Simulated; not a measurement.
# LiC− (triplet): one geometry, many settings at distance C1–Li2 = 2.774 Å

What do other methods and options give for LiC− (triplet) at this geometry, and how long do they take?

Method: the settings change from run to run; program: unnamed code, Gaussian basis.

48 further runs of the same task are left out: 34 for a known fault of the program, 12 that didn't finish, 2 set aside as unsound or not needed. Runs told in other sessions of the task aren't counted.

## 1. The system

The geometry derives from a PBE0/def2-TZVPD stationary point (not a proven minimum). One bond is set to the value named and the two fragments are kept rigid.

2 atoms, charge -1, spin multiplicity 3.

Atoms are counted from 1 here; the program's logs count them from 0.

No contacts short enough for the rule that draws bonds.

## 2. BCCD on ROHF/cc-pVDZ

Input file in.yaml:

```yaml
crystal:
  periodic: [false, false, false]
  atoms:
    - {symbol: C, position_ang: [0.000000, 0.000000, 0.000000]}
    - {symbol: Li, position_ang: [0.000000, 0.000000, 2.774000]}
basis:
  gaussian: {orbitals: cc-pVDZ, fitting: {mean_field: def2-universal-jkfit}}
total_charge: -1
magnetization: {spin_polarized: false, initial_magnetization: 2}
correlation: {method: bccd, electrons: valence}
accuracy: high
scf: {lower_state_search: full}
```

On the command line:

```console
$ dft run in.yaml --threads 1 --pin off --events-out ev --progress --plain --max-ram 2393MiB
```

The log of the run (excerpt; [...] marks lines left out):

```text
Functional definition: HF
  name "HF"
  cite "Fock, Z. Phys. 61, 126 (1930) doi:10.1007/BF01340294"
  parent pbe
[...]
126 factors; integrals over basis functions are off by at most 2.2e-1 eV
[...]
mean field -1227.44848419 eV, -45.1078997997 hartree, gradient 6.6e-8 eV, S^2 2.000000; 25 other end points of the search recorded, 0 dependent functions left out
[...]
determinant -1227.44848419 eV, -45.1078997997 hartree, with singles and doubles -1231.52268151 eV, -45.2576237894 hartree
determinant -1227.12886774 eV, -45.0961541117 hartree, with singles and doubles -1230.32740361 eV, -45.2136981370 hartree
determinant -1226.85060592 eV, -45.0859281783 hartree, with singles and doubles -1230.32900071 eV, -45.2137568292 hartree
determinant -1226.61265048 eV, -45.0771834772 hartree, with singles and doubles -1229.75141652 eV, -45.1925310015 hartree
determinant -1226.28145815 eV, -45.0650123835 hartree, with singles and doubles -1229.60230984 eV, -45.1870514322 hartree
determinant -1225.20042641 eV, -45.0252851998 hartree, with singles and doubles -1229.02833514 eV, -45.1659582511 hartree
determinant -1224.82467050 eV, -45.0114764249 hartree, with singles and doubles -1228.04772822 eV, -45.1299216113 hartree
determinant -1224.57641576 eV, -45.0023532315 hartree, with singles and doubles -1228.26754513 eV, -45.1379997340 hartree
determinant -1224.51986420 eV, -45.0002749999 hartree, with singles and doubles -1228.21769807 eV, -45.1361678883 hartree
determinant -1224.45296222 eV, -44.9978163977 hartree, with singles and doubles -1227.34318332 eV, -45.1040300639 hartree
determinant -1224.43380219 eV, -44.9971122795 hartree, with singles and doubles -1227.71455416 eV, -45.1176776904 hartree
determinant -1227.44848419 eV, -45.1078997997 hartree, with singles and doubles -1231.73552622 eV, -45.2654456883 hartree
determinant -1226.54350909 eV, -45.0746425780 hartree, with singles and doubles -1231.23463578 eV, -45.2470383041 hartree
determinant -1226.54350909 eV, -45.0746425780 hartree, with singles and doubles -1231.72800462 eV, -45.2651692747 hartree
unrestricted determinant -1229.27633733 eV, -45.1750721635 hartree, S^2 2.9771
1 core orbitals not correlated: weight in the atoms' cores, before any rotation towards them, 1.000 or more for the frozen orbitals, at most 0.000 for the correlated occupied ones
reference -1227.44848419 eV, -45.1078997997 hartree; 5, 3 occupied and 22, 24 virtual orbitals, 126 factors
second order -2.56784704 eV of doubles, -0.10420331 eV of singles
cycle   1  -4.26702252 eV  change    2.0e-2 eV  update   2.0e-1
[...]
cycle  34  -4.33790624 eV  change  -4.8e-11 eV  update  4.7e-10
WARN: these amplitudes may be one of several solutions (largest doubles amplitude 0.04, level shift 0.24 eV)
Total energy: -1231.78639043 eV, -45.2673149135 hartree
```

It took 2.4 s on 1 thread of Arm Neoverse V1, shared host.

From the report: correlation -4.3379 eV; largest double amplitude 0.04. The report flags that the cluster equations may have other roots.

## 3. CASSCF(8,5)/def2-SVP

Input file in.yaml:

```yaml
crystal:
  periodic: [false, false, false]
  atoms:
    - {symbol: C, position_ang: [0.000000, 0.000000, 0.000000]}
    - {symbol: Li, position_ang: [0.000000, 0.000000, 2.774000]}
basis:
  gaussian: {orbitals: def2-SVP, point_charges: [{charge: 1.00, position_ang: [3.973, -0.962, -0.891]}]}
total_charge: -1
magnetization: {spin_polarized: false, initial_magnetization: 2}
correlation: {active_space: {window: {electrons: 8, orbitals: 5}}}
output: {forces: true}
```

Launched as before.

The log of the run (excerpt; [...] marks lines left out):

```text
Functional definition: HF
  name "HF"
  cite "Fock, Z. Phys. 61, 126 (1930) doi:10.1007/BF01340294"
  parent pbe
[...]
273 factors; integrals over basis functions are off by at most 3.0e-4 eV
[...]
mean field -1229.13801089 eV, -45.1699887605 hartree, gradient 2.5e-6 eV, S^2 2.000000; 23 other end points of the search recorded, 0 dependent functions left out
reference -1229.13801089 eV, -45.1699887605 hartree; 6, 4 occupied and 17, 19 virtual orbitals, 273 factors
state -1229.13801089 eV, -45.1699887605 hartree
[...]
Total energy: -1229.13801089 eV, -45.1699887605 hartree
Atom 0 at     0.000000     0.000000     0.000000 Å, force     0.330292    -0.079975    -0.096945 eV/Å
Atom 1 at     0.000000     0.000000     2.774000 Å, force     0.266584    -0.064549    -0.223045 eV/Å
Dipole moment:    -0.412070     0.099776    -0.531057 e Å
```

Wall time 0.57 s (1 thread of Arm Neoverse V1, shared host).

From the report: 25 determinants; active occupations 2.00, 2.00, 2.00, 1.00, 1.00. With so small a space the active step adds no correlation: the energy is the mean field's.

## 4. CCSD(T)/6-31++G**

Input file in.yaml:

```yaml
crystal:
  periodic: [false, false, false]
  atoms:
    - {symbol: C, position_ang: [0.000000, 0.000000, 0.000000]}
    - {symbol: Li, position_ang: [0.000000, 0.000000, 2.774000]}
basis:
  gaussian: {orbitals: "6-31++G**"}
total_charge: -1
magnetization: {spin_polarized: false, initial_magnetization: 2}
hamiltonian: {xc: {name: PBE}}
correlation: {method: ccsd_t, electrons: outside_noble_gas}
scf: {lower_state_search: full}
```

Same command.

The log of the run (excerpt; [...] marks lines left out):

```text
Functional definition: PBE
  name "PBE"
  cite "Perdew, Burke & Ernzerhof, Phys. Rev. Lett. 77, 3865 (1996) doi:10.1103/PhysRevLett.77.3865"
  parent pbe
[...]
350 factors; integrals over basis functions are off by at most 6.2e-4 eV
[...]
mean field -1233.66189991 eV, -45.3362386157 hartree, gradient 1.4e-6 eV, S^2 2.000000; 12 other end points of the search recorded, 0 dependent functions left out
unrestricted determinant -1229.35704295 eV, -45.1780380402 hartree, S^2 2.9830
2 core orbitals not correlated: weight in the atoms' cores, before any rotation towards them, 1.000 or more for the frozen orbitals, at most 0.000 for the correlated occupied ones
reference -1226.79304462 eV, -45.0838128394 hartree; 4, 2 occupied and 32, 34 virtual orbitals, 350 factors
second order -3.82166753 eV of doubles, -0.42330816 eV of singles
cycle   1  -3.79265151 eV  change    2.8e-1 eV  update   2.0e-1
[...]
cycle  26  -4.88597035 eV  change   -2.4e-6 eV  update   3.2e-6
perturbative correction -0.13214733 eV, -0.0048563246 hartree
WARN: these amplitudes may be one of several solutions (largest doubles amplitude 0.08, level shift 0.48 eV)
Total energy: -1231.81116230 eV, -45.2682252628 hartree
```

Run time: 9.5 s. Hardware: 1 thread of Arm Neoverse V1, shared host.

From the report: correlation -5.0181 eV; T1 0.298; largest double amplitude 0.08. The orbitals are Kohn-Sham ones, so correlation energy and T1 don't compare with those on Hartree-Fock orbitals. The report flags that the cluster equations may have other roots.

## 5. BCCD on UHF/def2-SVP

Input file in.yaml:

```yaml
crystal:
  periodic: [false, false, false]
  atoms:
    - {symbol: C, position_ang: [0.000000, 0.000000, 0.000000]}
    - {symbol: Li, position_ang: [0.000000, 0.000000, 2.774000]}
basis:
  gaussian: {orbitals: def2-SVP}
total_charge: -1
magnetization: {spin_polarized: true, initial_magnetization: 2}
correlation: {method: bccd, electrons: outside_noble_gas}
output: {forces: true}
```

The command is unchanged.

The log of the run (excerpt; [...] marks lines left out):

```text
Functional definition: HF
  name "HF"
  cite "Fock, Z. Phys. 61, 126 (1930) doi:10.1007/BF01340294"
  parent pbe
[...]
273 factors; integrals over basis functions are off by at most 3.0e-4 eV
[...]
mean field -1227.83546361 eV, -45.1221210307 hartree, gradient 9.8e-6 eV, S^2 2.980397; 13 other end points of the search recorded, 0 dependent functions left out
determinant -1227.83546361 eV, -45.1221210307 hartree, with singles and doubles -1230.06700325 eV, -45.2041286001 hartree
determinant -1226.81099999 eV, -45.0844726871 hartree, with singles and doubles -1229.29504066 eV, -45.1757594980 hartree
determinant -1226.61565439 eV, -45.0772938690 hartree, with singles and doubles -1229.13821671 eV, -45.1699963241 hartree
determinant -1225.98049801 eV, -45.0539523023 hartree, with singles and doubles -1228.75979359 eV, -45.1560895312 hartree
[...]
determinant -1224.89829666 eV, -45.0141821364 hartree, with singles and doubles -1227.63186619 eV, -45.1146389636 hartree
determinant -1224.69633862 eV, -45.0067603154 hartree, with singles and doubles -1227.51966919 eV, -45.1105158002 hartree
2 core orbitals not correlated: weight in the atoms' cores, before any rotation towards them, 1.000 or more for the frozen orbitals, at most 0.000 for the correlated occupied ones
reference -1227.83546361 eV, -45.1221210307 hartree; 4, 2 occupied and 17, 19 virtual orbitals, 273 factors
second order -1.80063225 eV of doubles, -0.00000000 eV of singles
cycle   1  -2.23001550 eV  change    1.5e-3 eV  update   3.9e-3
[...]
cycle  16  -2.23044870 eV  change   -2.3e-8 eV  update   1.0e-6
[...]
Total energy: -1230.06591231 eV, -45.2040885087 hartree
Atom 0 at     0.000000     0.000000     0.000000 Å, force     0.000000    -0.000000     0.910975 eV/Å
Atom 1 at     0.000000     0.000000     2.774000 Å, force     0.000000     0.000000    -0.910975 eV/Å
Dipole moment:    -0.000000     0.000000    -0.367815 e Å
```

Run time: 1.7 s. Hardware: 1 thread of Arm Neoverse V1, shared host.

From the report: ⟨S²⟩ of the determinant 2.980 (pure triplet: 2.00); correlation -2.2304 eV; largest double amplitude 0.04. The determinant of BCCD (⟨S²⟩ 2.98) is far from a pure spin state, so its energy mixes those of several spin states; that is harmless only where they are near-degenerate.

## 6. CCSD on UHF/6-31G

Input file in.yaml:

```yaml
crystal:
  periodic: [false, false, false]
  atoms:
    - {symbol: C, position_ang: [0.000000, 0.000000, 0.000000]}
    - {symbol: Li, position_ang: [0.000000, 0.000000, 2.774000]}
basis:
  gaussian: {orbitals: 6-31G}
total_charge: -1
magnetization: {spin_polarized: true, initial_magnetization: 2}
correlation: {method: ccsd, electrons: outside_noble_gas, diis_vectors: 1}
scf: {lower_state_search: full}
output: {forces: true}
```

Launched as before.

The log of the run (excerpt; [...] marks lines left out):

```text
Functional definition: HF
  name "HF"
  cite "Fock, Z. Phys. 61, 126 (1930) doi:10.1007/BF01340294"
  parent pbe
[...]
253 factors; integrals over basis functions are off by at most 1.3e-4 eV
[...]
mean field -1228.79396689 eV, -45.1573453766 hartree, gradient 1.5e-6 eV, S^2 2.972590; 14 other end points of the search recorded, 0 dependent functions left out
determinant -1228.79396689 eV, -45.1573453766 hartree, with singles and doubles -1230.05880537 eV, -45.2038273336 hartree
determinant -1227.59431280 eV, -45.1132589020 hartree, with singles and doubles -1229.32073378 eV, -45.1767037028 hartree
determinant -1227.33935301 eV, -45.1038893027 hartree, with singles and doubles -1229.04380976 eV, -45.1665269330 hartree
determinant -1226.90648647 eV, -45.0879817509 hartree, with singles and doubles -1228.33504576 eV, -45.1404803361 hartree
determinant -1226.85566801 eV, -45.0861142067 hartree, with singles and doubles -1228.76535194 eV, -45.1562937966 hartree
determinant -1227.03651149 eV, -45.0927600819 hartree, with singles and doubles -1229.82742644 eV, -45.1953243145 hartree
2 core orbitals not correlated: weight in the atoms' cores, before any rotation towards them, 1.000 or more for the frozen orbitals, at most 0.000 for the correlated occupied ones
reference -1228.79396689 eV, -45.1573453766 hartree; 4, 2 occupied and 12, 14 virtual orbitals, 253 factors
second order -0.92146775 eV of doubles, -0.00000000 eV of singles
cycle   1  -1.26543490 eV  change   -6.0e-4 eV  update   2.9e-3
[...]
cycle  48  -1.27049251 eV  change   -1.0e-7 eV  update   9.9e-7
[...]
Total energy: -1230.06445940 eV, -45.2040351153 hartree
Atom 0 at     0.000000     0.000000     0.000000 Å, force    -0.000000    -0.000000     0.979378 eV/Å
Atom 1 at     0.000000     0.000000     2.774000 Å, force    -0.000000    -0.000000    -0.979378 eV/Å
Dipole moment:     0.000000    -0.000000    -0.903476 e Å
```

Run time: 0.96 s. Hardware: 1 thread of Arm Neoverse V1, shared host.

From the report: ⟨S²⟩ of the determinant 2.973 (pure triplet: 2.00); correlation -1.2705 eV; T1 0.040; largest double amplitude 0.06. The determinant of CCSD (⟨S²⟩ 2.97) is far from a pure spin state, so its energy mixes those of several spin states; that is harmless only where they are near-degenerate.

## 7. BCCD(T) on ROHF/6-31++G**

Input file in.yaml:

```yaml
crystal:
  periodic: [false, false, false]
  atoms:
    - {symbol: C, position_ang: [0.000000, 0.000000, 0.000000]}
    - {symbol: Li, position_ang: [0.000000, 0.000000, 2.774000]}
basis:
  gaussian: {orbitals: "6-31++G**"}
total_charge: -1
magnetization: {spin_polarized: false, initial_magnetization: 2}
correlation: {method: bccd_t, electrons: valence}
accuracy: high
scf: {lower_state_search: full}
```

Launched as before.

The log of the run (excerpt; [...] marks lines left out):

```text
Functional definition: HF
  name "HF"
  cite "Fock, Z. Phys. 61, 126 (1930) doi:10.1007/BF01340294"
  parent pbe
[...]
659 factors; integrals over basis functions are off by at most 2.7e-9 eV
[...]
mean field -1227.55205156 eV, -45.1117058303 hartree, gradient 1.6e-8 eV, S^2 2.000000; 23 other end points of the search recorded, 0 dependent functions left out
[...]
determinant -1227.55205156 eV, -45.1117058303 hartree, with singles and doubles -1231.49310077 eV, -45.2565367172 hartree
determinant -1227.32780966 eV, -45.1034650922 hartree, with singles and doubles -1230.47541314 eV, -45.2191373867 hartree
determinant -1226.85871544 eV, -45.0862261977 hartree, with singles and doubles -1229.96258495 eV, -45.2002912985 hartree
determinant -1226.53281873 eV, -45.0742497146 hartree, with singles and doubles -1229.73331369 eV, -45.1918657349 hartree
[...]
determinant -1226.59853451 eV, -45.0766647248 hartree, with singles and doubles -1231.32698552 eV, -45.2504320944 hartree
determinant -1226.59853451 eV, -45.0766647248 hartree, with singles and doubles -1231.77298815 eV, -45.2668223889 hartree
determinant -1227.55205156 eV, -45.1117058303 hartree, with singles and doubles -1231.78245210 eV, -45.2671701826 hartree
unrestricted determinant -1229.35705064 eV, -45.1780383230 hartree, S^2 2.9830
1 core orbitals not correlated: weight in the atoms' cores, before any rotation towards them, 1.000 or more for the frozen orbitals, at most 0.000 for the correlated occupied ones
reference -1227.55205156 eV, -45.1117058303 hartree; 5, 3 occupied and 32, 34 virtual orbitals, 659 factors
second order -2.55591037 eV of doubles, -0.10101239 eV of singles
cycle   1  -4.11983363 eV  change    1.1e-1 eV  update   2.4e-1
[...]
cycle  43  -4.26824529 eV  change  -7.5e-11 eV  update  5.5e-10
perturbative correction -0.08192927 eV, -0.0030108450 hartree
Total energy: -1231.90222612 eV, -45.2715717965 hartree
```

It took 9.5 s on 1 thread of Arm Neoverse V1, shared host.

From the report: correlation -4.3502 eV; largest double amplitude 0.03.

## 8. BCCD on ROHF/STO-3G

Input file in.yaml:

```yaml
crystal:
  periodic: [false, false, false]
  atoms:
    - {symbol: C, position_ang: [0.000000, 0.000000, 0.000000]}
    - {symbol: Li, position_ang: [0.000000, 0.000000, 2.774000]}
basis:
  gaussian: {orbitals: STO-3G}
total_charge: -1
magnetization: {spin_polarized: false, initial_magnetization: 2}
correlation: {method: bccd, electrons: all}
scf: {lower_state_search: light}
```

The command is unchanged.

The log of the run (excerpt; [...] marks lines left out):

```text
Functional definition: HF
  name "HF"
  cite "Fock, Z. Phys. 61, 126 (1930) doi:10.1007/BF01340294"
  parent pbe
[...]
120 factors; integrals over basis functions are off by at most 6.6e-4 eV
[...]
mean field -1208.72357398 eV, -44.4197720414 hartree, gradient 4.7e-7 eV, S^2 2.000000; 16 other end points of the search recorded, 0 dependent functions left out
[...]
determinant -1208.72357398 eV, -44.4197720414 hartree, with singles and doubles -1210.68853276 eV, -44.4919829447 hartree
determinant -1208.20417838 eV, -44.4006846053 hartree, with singles and doubles -1210.09449017 eV, -44.4701522822 hartree
determinant -1207.69223180 eV, -44.3818709156 hartree, with singles and doubles -1210.01830158 eV, -44.4673524031 hartree
determinant -1205.76412418 eV, -44.3110142673 hartree, with singles and doubles -1207.49989476 eV, -44.3748026596 hartree
[...]
determinant -1205.36719324 eV, -44.2964273244 hartree, with singles and doubles -1208.09441064 eV, -44.3966507153 hartree
determinant -1204.36432991 eV, -44.2595727767 hartree, with singles and doubles -1206.57752216 eV, -44.3409060916 hartree
determinant -1208.22644582 eV, -44.4015029185 hartree, with singles and doubles -1210.60729350 eV, -44.4889974570 hartree
determinant -1208.22644582 eV, -44.4015029185 hartree, with singles and doubles -1210.61324736 eV, -44.4892162572 hartree
determinant -1208.72357398 eV, -44.4197720414 hartree, with singles and doubles -1210.64770470 eV, -44.4904825413 hartree
unrestricted determinant -1209.51740566 eV, -44.4489448177 hartree, S^2 2.8179
reference -1208.72357398 eV, -44.4197720414 hartree; 6, 4 occupied and 4, 6 virtual orbitals, 120 factors
second order -0.84627608 eV of doubles, -0.03557463 eV of singles
cycle   1  -1.97370361 eV  change   -5.0e-2 eV  update   5.0e-2
[...]
cycle  20  -1.88168811 eV  change   -9.5e-6 eV  update   8.9e-6
Total energy: -1210.60526208 eV, -44.4889228038 hartree
```

Wall time 0.81 s (1 thread of Arm Neoverse V1, shared host).

From the report: correlation -1.8817 eV; largest double amplitude 0.23.

## 9. CCSD(T) on ROHF/6-31++G**

Input file in.yaml:

```yaml
crystal:
  periodic: [false, false, false]
  atoms:
    - {symbol: C, position_ang: [0.000000, 0.000000, 0.000000]}
    - {symbol: Li, position_ang: [0.000000, 0.000000, 2.774000]}
basis:
  gaussian: {orbitals: "6-31++G**"}
total_charge: -1
magnetization: {spin_polarized: false, initial_magnetization: 2}
correlation: {method: ccsd_t, electrons: valence, diis_vectors: 12}
scf: {lower_state_search: off}
```

The command is unchanged.

The log of the run (excerpt; [...] marks lines left out):

```text
Functional definition: HF
  name "HF"
  cite "Fock, Z. Phys. 61, 126 (1930) doi:10.1007/BF01340294"
  parent pbe
[...]
350 factors; integrals over basis functions are off by at most 6.2e-4 eV
[...]
mean field -1227.55205168 eV, -45.1117058346 hartree, gradient 1.6e-6 eV, S^2 2.000000; 0 other end points of the search recorded, 0 dependent functions left out
1 core orbitals not correlated: weight in the atoms' cores, before any rotation towards them, 1.000 or more for the frozen orbitals, at most 0.000 for the correlated occupied ones
reference -1227.55205168 eV, -45.1117058346 hartree; 5, 3 occupied and 32, 34 virtual orbitals, 350 factors
second order -2.55586814 eV of doubles, -0.10101215 eV of singles
cycle   1  -3.08962964 eV  change   -4.3e-1 eV  update   2.1e-1
[...]
cycle  24  -4.23038384 eV  change   -4.2e-6 eV  update   6.1e-6
perturbative correction -0.08973872 eV, -0.0032978373 hartree
Total energy: -1231.87217425 eV, -45.2704674107 hartree
Checks for a lower state left out: stability, starts, cluster_reference, orbital_swaps, neighbouring_geometries, increment
```

It took 0.63 s on 1 thread of Arm Neoverse V1, shared host.

From the report: correlation -4.3201 eV; T1 0.293; largest double amplitude 0.10.

## 10. All runs side by side

Where basis and cores are those of an earlier FCI/6-31++G** run (-1231.9270 eV), and the records show the same count of frozen orbitals and kind of state, the miss against it is given; a blank cell means that this couldn't be shown. † marks a result that the program doubts.

```csv
level,correlated,functions,energy (eV),from FCI (meV),time
BCCD on ROHF/cc-pVDZ †,valence,28,-1231.7864,,2.4 s
"CASSCF(8,5)/def2-SVP (beside a point charge)",,23,-1229.1380,,0.57 s
CCSD(T)/6-31++G** (on PBE orbitals) †,outside noble gas,38,-1231.8112,115.9,9.5 s
BCCD on UHF/def2-SVP,outside noble gas,23,-1230.0659,,1.7 s
CCSD on UHF/6-31G,outside noble gas,18,-1230.0645,,0.96 s
BCCD(T) on ROHF/6-31++G**,valence,38,-1231.9022,,9.5 s
BCCD on ROHF/STO-3G,all,10,-1210.6053,,0.81 s
CCSD(T) on ROHF/6-31++G**,valence,38,-1231.8722,,0.63 s
```

## 11. Outcome

```
quantity                                                 value
    runs                                                     8
quickest  CASSCF(8,5)/def2-SVP (beside a point charge), 0.57 s
 slowest          CCSD(T)/6-31++G** (on PBE orbitals) †, 9.5 s
```

What this shows: Total energies in different bases, with other cores or another treatment of relativity can't be set against each other. CCSD(T)/6-31++G** (on PBE orbitals) † took 17 times as long as CASSCF(8,5)/def2-SVP (beside a point charge); the jobs differ in more than the method. Cores frozen from Kohn-Sham orbitals shift the total energy.
